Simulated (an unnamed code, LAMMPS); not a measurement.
**How well does each level of theory give the vacancy formation energy of fcc Ni?**

Reference value: 1.79 eV (measured, no zero-point or thermal correction, monovacancy; as tabulated in Nandi et al. (2010), arXiv:0904.3859).

Question: What do MEAM library.meam-Ni, SNAP Ni_Zuo_JPCA2020.snap, PBE, r²SCAN give, and how far is each from the reference?

Answer: 
| level (code) | value (eV) | difference (eV) |
|---|---|---|
| MEAM library.meam-Ni (LAMMPS) | 1.58 | -0.21 |
| SNAP Ni_Zuo_JPCA2020.snap (LAMMPS) | 1.47 | -0.32 |
| PBE (unnamed code) | 1.48 | -0.31 |
| r²SCAN (unnamed code) | 1.53 | -0.26 |

Closest of the ranked levels: MEAM library.meam-Ni (-0.21 eV). Once the reference is moved by up to 0.20 eV (a margin picked here for doubts on the reference and the settings, and for temperature and zero-point motion) and values within 0.033 eV count as equal, the farthest can be SNAP Ni_Zuo_JPCA2020.snap (-0.32 eV) or PBE (-0.31 eV). All 4 levels lie below the reference.

Sites in the supercell: MEAM library.meam-Ni 256, SNAP Ni_Zuo_JPCA2020.snap 256, PBE 108, r²SCAN 108. Each level is taken at its own relaxed cell. The unnamed code's density-functional and Hartree–Fock values are scalar-relativistic unless marked +SOC, with PAW data made under PBE.

Empirical potentials (MEAM library.meam-Ni) are fitted to chosen data: where that held the value shown, agreement is built in, and what lay outside the fit can be far off. Machine-learned potentials (SNAP Ni_Zuo_JPCA2020.snap) are trained on DFT data: a solid inside that data is no test of them.

Differences are worked out from the printed values.

The unnamed code is a first-principles code.
